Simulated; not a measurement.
# C₅H₆: single points with varied inputs, part 2 of 2

Gaussian basis; the settings change from run to run. The steps go on from the part before.

### Step 7. SVWN5/cc-pVTZ

This run has a point charge of 0.50 e beside it, high accuracy.

File in.yaml:

```yaml
crystal:
  periodic: [false, false, false]
  atoms:
    - {symbol: C, position_ang: [-0.880067, 2.330649, 0.192422]}
    - {symbol: C, position_ang: [-0.254472, 1.307763, 0.273296]}
    - {symbol: C, position_ang: [0.486731, 0.087717, 0.365745]}
    - {symbol: C, position_ang: [-0.242616, -1.232858, 0.349777]}
    - {symbol: C, position_ang: [0.570938, -0.827979, -0.830303]}
    - {symbol: H, position_ang: [-1.432924, 3.236849, 0.122372]}
    - {symbol: H, position_ang: [1.370264, 0.139691, 0.992707]}
    - {symbol: H, position_ang: [0.136694, -2.012499, 0.997923]}
    - {symbol: H, position_ang: [-1.320279, -1.192543, 0.263036]}
    - {symbol: H, position_ang: [1.516437, -1.325844, -1.003425]}
    - {symbol: H, position_ang: [0.049283, -0.510944, -1.723538]}
basis:
  gaussian: {orbitals: cc-pVTZ, point_charges: [{charge: 0.50, position_ang: [4.315, 0.191, 0.520]}]}
hamiltonian: {xc: {name: SVWN5}}
accuracy: high
```

Run with:

```console
$ dft run in.yaml --threads 4 --pin off --events-out ev --progress --plain --max-ram 10444MiB
```

The log of the run:

```text
Functional definition: SVWN5
  name "SVWN5"
  cite "Dirac, Proc. Camb. Phil. Soc. 26, 376 (1930) doi:10.1017/S0305004100016108"
  cite "Slater, Phys. Rev. 81, 385 (1951) doi:10.1103/PhysRev.81.385"
  cite "Vosko, Wilk & Nusair, Can. J. Phys. 58, 1200 (1980) doi:10.1139/p80-159"
  exchange = slater_x
  correlation = vwn5_c
4033 factors; integrals over basis functions are off by at most 3.4e-9 eV
mean field evaluation 1: about -5217.9017 eV, gradient 7.8e1 eV
mean field evaluation 2: about -5194.8813 eV, gradient 1.2e2 eV
mean field evaluation 4: about -5231.7650 eV, gradient 1.9e1 eV
mean field evaluation 8: about -5232.6014 eV, gradient 3.3e-1 eV
mean field evaluation 16: about -5232.6017 eV, gradient 2.6e-5 eV
mean field -5232.60167746 eV, -192.2945648618 hartree, gradient 1.2e-8 eV, S^2 0.000000; 0 other end points of the search recorded, 0 dependent functions left out
reference -5232.60168121 eV, -192.2945649997 hartree; 18, 18 occupied and 216, 216 virtual orbitals, 4033 factors
Total energy: -5232.60168121 eV, -192.2945649997 hartree
```

Wall time 7 s (4 threads of Arm Neoverse V2, shared host); peak memory 1.4 GiB.

### Step 8. wB97X-V/def2-mTZVP

Set apart from the defaults: charge +1, multiplicity 2, a grid of angular degree 47, high accuracy.

in.yaml: that of step 7 with these lines changed.

```diff
@@ -15,4 +15,7 @@
 basis:
-  gaussian: {orbitals: cc-pVTZ, point_charges: [{charge: 0.50, position_ang: [4.315, 0.191, 0.520]}]}
-hamiltonian: {xc: {name: SVWN5}}
+  gaussian: {orbitals: def2-mTZVP, final_grid: {core_spheres: 20, valence_spheres: 16, degree: 47}}
+total_charge: 1
+magnetization: {spin_polarized: true, initial_magnetization: 1}
+hamiltonian: {xc: {name: wB97X-V}}
 accuracy: high
+output: {forces: true}
```

Same command.

The log of the run (excerpt; [...] marks lines left out):

```text
Functional definition: wB97X-V
  name "wB97X-V"
  cite "Mardirossian & Head-Gordon, Phys. Chem. Chem. Phys. 16, 9904 (2014) doi:10.1039/C3CP54374A"
  cite "Becke, J. Chem. Phys. 107, 8554 (1997) doi:10.1063/1.475007"
  cite "Vydrov & Van Voorhis, J. Chem. Phys. 133, 244103 (2010) doi:10.1063/1.3521275"
[...]
      + integral(e_c_pw_opposite_spin*poly(b97_u_opposite, cos0, cos1)) + vv10(b, c)
2379 factors; integrals over basis functions are off by at most 3.5e-9 eV
430 factors; integrals over basis functions are off by at most 1.7e-9 eV
[...]
mean field -5270.48698279 eV, -193.6868241531 hartree, gradient 8.1e-8 eV, S^2 0.761494; 2 other end points of the search recorded, 0 dependent functions left out
[...]
reference -5270.48698260 eV, -193.6868241463 hartree; 18, 17 occupied and 95, 96 virtual orbitals, 2379 factors
Total energy: -5270.48698260 eV, -193.6868241463 hartree
[...]
Atom 1 at    -0.254472     1.307763     0.273296 Å, force     2.524139    -4.289591     0.267613 eV/Å
Atom 2 at     0.486731     0.087717     0.365745 Å, force     0.406541     3.866668     1.607784 eV/Å
Atom 3 at    -0.242616    -1.232858     0.349777 Å, force    -0.476238    -1.381882    -1.764127 eV/Å
Atom 4 at     0.570938    -0.827979    -0.830303 Å, force    -1.308739    -1.796275    -0.557005 eV/Å
Atom 5 at    -1.432924     3.236849     0.122372 Å, force    -0.203650     0.351882    -0.020627 eV/Å
Atom 6 at     1.370264     0.139691     0.992707 Å, force     0.020019     0.159775     0.068621 eV/Å
Atom 7 at     0.136694    -2.012499     0.997923 Å, force     0.253369     0.271012     0.306682 eV/Å
Atom 8 at    -1.320279    -1.192543     0.263036 Å, force    -0.053224     0.144902     0.006549 eV/Å
Atom 9 at     1.516437    -1.325844    -1.003425 Å, force     0.287201     0.287884     0.257665 eV/Å
Atom 10 at     0.049283    -0.510944    -1.723538 Å, force    -0.058816     0.142044     0.014599 eV/Å
Dipole moment:    -0.137006     0.350772     0.025844 e Å
```

Wall time 27 s (4 threads of Arm Neoverse V2, shared host); peak memory 0.64 GiB.

Largest force 4.984 eV/Å, ⟨S²⟩ 0.761.

### Step 9. BLYP/pcseg-2

Set apart from the defaults: a point charge of -1.00 e beside it, high accuracy, the search for lower states set to off.

in.yaml: that of step 8 with these lines changed.

```diff
@@ -15,7 +15,6 @@
 basis:
-  gaussian: {orbitals: def2-mTZVP, final_grid: {core_spheres: 20, valence_spheres: 16, degree: 47}}
-total_charge: 1
-magnetization: {spin_polarized: true, initial_magnetization: 1}
-hamiltonian: {xc: {name: wB97X-V}}
+  gaussian: {orbitals: pcseg-2, point_charges: [{charge: -1.00, position_ang: [6.316, -0.873, 0.065]}]}
+hamiltonian: {xc: {name: BLYP}}
 accuracy: high
+scf: {lower_state_search: off}
 output: {forces: true}
```

Same command.

The log of the run (excerpt; [...] marks lines left out):

```text
Functional definition: BLYP
  name "BLYP"
  cite "Becke, Phys. Rev. A 38, 3098 (1988) doi:10.1103/PhysRevA.38.3098"
  cite "Lee, Yang & Parr, Phys. Rev. B 37, 785 (1988) doi:10.1103/PhysRevB.37.785"
[...]
4174 factors; integrals over basis functions are off by at most 5.6e-9 eV
[...]
mean field -5279.71877403 eV, -194.0260862237 hartree, gradient 7.2e-8 eV, S^2 0.000000; 0 other end points of the search recorded, 0 dependent functions left out
[...]
reference -5279.71883763 eV, -194.0260885608 hartree; 18, 18 occupied and 216, 216 virtual orbitals, 4174 factors
Total energy: -5279.71883763 eV, -194.0260885608 hartree
Atom 0 at    -0.880067     2.330649     0.192422 Å, force    -0.570219     0.870797    -0.060439 eV/Å
Atom 1 at    -0.254472     1.307763     0.273296 Å, force     0.416510    -0.615241     0.092100 eV/Å
Atom 2 at     0.486731     0.087717     0.365745 Å, force     0.230802     0.536387     0.313554 eV/Å
Atom 3 at    -0.242616    -1.232858     0.349777 Å, force    -0.414756    -0.497626     0.257586 eV/Å
Atom 4 at     0.570938    -0.827979    -0.830303 Å, force     0.284182    -0.225252    -0.579964 eV/Å
Atom 5 at    -1.432924     3.236849     0.122372 Å, force    -0.018660     0.066205    -0.008309 eV/Å
Atom 6 at     1.370264     0.139691     0.992707 Å, force     0.166908     0.007021     0.040644 eV/Å
Atom 7 at     0.136694    -2.012499     0.997923 Å, force     0.043181    -0.120264     0.096460 eV/Å
Atom 8 at    -1.320279    -1.192543     0.263036 Å, force    -0.180709    -0.031555     0.016977 eV/Å
Atom 9 at     1.516437    -1.325844    -1.003425 Å, force     0.154236    -0.014631    -0.029414 eV/Å
Atom 10 at     0.049283    -0.510944    -1.723538 Å, force    -0.062040     0.038282    -0.142347 eV/Å
Dipole moment:     0.256089    -0.271859    -0.019292 e Å
Checks for a lower state left out: stability, starts, cluster_reference, orbital_swaps, neighbouring_geometries, increment
```

Wall time 10 s (4 threads of Arm Neoverse V2, shared host); peak memory 1.1 GiB.

Largest force 1.043 eV/Å, dipole 1.80 D.

### Step 10. SVWN5/def2-SVPD

This run has multiplicity 3, the search for lower states set to light.

in.yaml: that of step 9 with these lines changed.

```diff
@@ -15,6 +15,5 @@
 basis:
-  gaussian: {orbitals: pcseg-2, point_charges: [{charge: -1.00, position_ang: [6.316, -0.873, 0.065]}]}
-hamiltonian: {xc: {name: BLYP}}
-accuracy: high
-scf: {lower_state_search: off}
-output: {forces: true}
+  gaussian: {orbitals: def2-SVPD}
+magnetization: {spin_polarized: true, initial_magnetization: 2}
+hamiltonian: {xc: {name: SVWN5}}
+scf: {lower_state_search: light}
```

Launched as before.

The log of the run (excerpt; [...] marks lines left out):

```text
Functional definition: SVWN5
  name "SVWN5"
  cite "Dirac, Proc. Camb. Phil. Soc. 26, 376 (1930) doi:10.1017/S0305004100016108"
  cite "Slater, Phys. Rev. 81, 385 (1951) doi:10.1103/PhysRev.81.385"
  cite "Vosko, Wilk & Nusair, Can. J. Phys. 58, 1200 (1980) doi:10.1139/p80-159"
[...]
1229 factors; their error is unknown
[...]
mean field -5221.54283964 eV, -191.8881600679 hartree, gradient 5.6e-6 eV, S^2 2.002669; 6 other end points of the search recorded, 0 dependent functions left out
reference -5221.54288482 eV, -191.8881617284 hartree; 19, 17 occupied and 129, 131 virtual orbitals, 1229 factors
Total energy: -5221.54288482 eV, -191.8881617284 hartree
```

It took 8 s on 4 threads of Arm Neoverse V2, shared host; peak memory 0.41 GiB.

⟨S²⟩ 2.003.

### Step 11. The runs in one table

```csv
level,charge,multiplicity,geometry,functions,energy (eV),time
r2SCAN0/6-31G*,0,1,relaxed,87,-5276.087,1.2 s
wB97/def2-TZVPD,0,1,"relaxed, point charge",239,-5281.044,4.9 s
PBE0-DH/x2c-TZVPPall,0,3,relaxed,239,-5272.162,40 s
BLYP/def2-SVP,0,1,shaken,100,-5266.365,0.75 s
RPBE/cc-pVDZ,0,1,scaled,100,-5279.705,2.5 s
SVWN5/cc-pVTZ,0,1,"relaxed, point charge",234,-5232.602,7 s
wB97X-V/def2-mTZVP,1,2,relaxed,113,-5270.487,27 s
BLYP/pcseg-2,0,1,"relaxed, point charge",234,-5279.719,10 s
SVWN5/def2-SVPD,0,3,relaxed,148,-5221.543,8 s
```

### Step 12. Outcome

This closing draws on all 2 parts.

| quantity | value |
| --- | --- |
| runs | 9 |
| quickest | BLYP/def2-SVP, 0.75 s |
| slowest | PBE0-DH/x2c-TZVPPall, 40 s |

What this shows: The runs differ in state or geometry as well as level, so their energies can't be set against each other. PBE0-DH/x2c-TZVPPall took 53 times as long as BLYP/def2-SVP. The jobs differ in tasks and options as well as level. At the PBE0-D4/def2-TZVP geometry and in the same state, runs without warnings or point charges leave forces up to 0.28 eV/Å (r2SCAN0/6-31G*), against 38.3 eV/Å where the atoms were moved.
